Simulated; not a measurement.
# N2: composite energy at a relaxed geometry

Aim: a composite energy at a relaxed geometry, for N2, run from a script. SMILES: N#N.

All numbers are computed with an electronic-structure code, driven from Python. The levels of theory stand in the script.

### 1 Starting point

Bond lengths: N1–N2 1.098 Å.

No structure file is read: the coordinates are typed or built in the script.

### 2 The script

composite_n2.py reads:

```python
"""A composite energy for N2: DFT geometry, MP2 basis limit, coupled-cluster correction."""

import dft as az
from ase import Atoms
import numpy as np

BASIS_SET = "def2-SVP"
XC = "pbe0"

atoms = Atoms(["N", "N"], positions=[
    [0.46917, -0.15152, 0.24172],
    [-0.46917, 0.15152, -0.24172],
])
system = az.Crystal.molecule_from_ase(atoms)

base = system.calculation()
base = base.basis(gaussian=BASIS_SET).functional(XC)
symbols = [site.symbol for site in system.cartesian_sites]
start = np.array([site.position_ang for site in system.cartesian_sites], dtype=float)
data = base.relax(force_tolerance=0.01).run(threads=1).report
end = np.array(data["positions_ang"])
print("final positions (A) and the move of each atom")
for symbol, xyz, old in zip(symbols, end, start):
    print(f"{symbol:2s} {xyz[0]:10.5f} {xyz[1]:10.5f} {xyz[2]:10.5f}   {np.linalg.norm(xyz - old):7.4f}")

minimum = az.Crystal.molecule()
for symbol, place in zip(symbols, end):
    minimum = minimum.atom(symbol, place.tolist())
at_minimum = minimum.calculation()
# MP2 extrapolated to the basis limit, plus the small-basis difference CCSD(T) - MP2
level = lambda method, basis: at_minimum.basis(gaussian=basis).correlation(method).run(threads=1).report
small, large, cluster = level("mp2", "cc-pVDZ"), level("mp2", "cc-pVTZ"), level("ccsd_t", "cc-pVDZ")
corr = lambda each: (each["free_energy_ev"] - each["reference_energy_ev"]) / 27.211386246
mp2_limit = (27 * corr(large) - 8 * corr(small)) / 19
pieces = {"HF / cc-pVTZ": large["reference_energy_ev"] / 27.211386246, "MP2 correlation, DZ-TZ limit": mp2_limit, "CCSD(T) - MP2 / cc-pVDZ": corr(cluster) - corr(small)}
for name, value in pieces.items():
    print(f"{name:32s} {value:14.6f} Ha")
print(f"{'sum':32s} {sum(pieces.values()):14.6f} Ha")
print("T1 diagnostic", round(cluster["correlation"]["coupled_cluster"]["t1_diagnostic"], 4))
```

### 3 Launch

On the command line:

```
$ python composite_n2.py
```

Without the output at hand: what should come out? Wanted: T1 diagnostic; composite energy.

The runs gave:

| quantity | value |
| --- | --- |
| T1 diagnostic | 0.0117 |
| composite energy | -109.400352 Ha |
| runs compared | 3 |

**Reading.** All 3 runs converged (11 to 16 cycles). A T1 diagnostic under about 0.02 supports a single-reference treatment, as here. The relaxed geometry gives a rotational constant B of 1.998 cm⁻¹ for the commonest isotopes; measured is 1.44577 cm⁻¹ (“The spectrum of N2 from 4,500 to 15,700 cm^-1 revisited with PGOPHER”, 2019, arxiv:1905.02528), a miss of +38.2 %. So large a miss can be the level of theory's own, or it may mean another phase, state or a wrong row. Run 0: The relaxation took 2 moves; the largest shift is 0.000 Å. The start was already close to the minimum. Caveats:
- The sum leaves out core correlation, relativity, the Hartree-Fock basis error and zero-point energy; a DZ-TZ extrapolation is rough.
- Inner cores stay frozen, so this is valence correlation.
- An extrapolation from small basis sets is rough.

**Sources of the measured values.**

From “The spectrum of N2 from 4,500 to 15,700 cm^-1 revisited with PGOPHER”, 2019, arxiv:1905.02528, for the gas of N2: rotational constant 1.44577 ± 0.000000219 cm⁻¹.

Cost: 5 timed runs behind this (inputs of 2 atoms) took 0.05 to 1.5 s of wall time each (median 0.13 s), on one thread of Arm Neoverse V2. The hosts were shared, so the times are rough. The program was a development build.
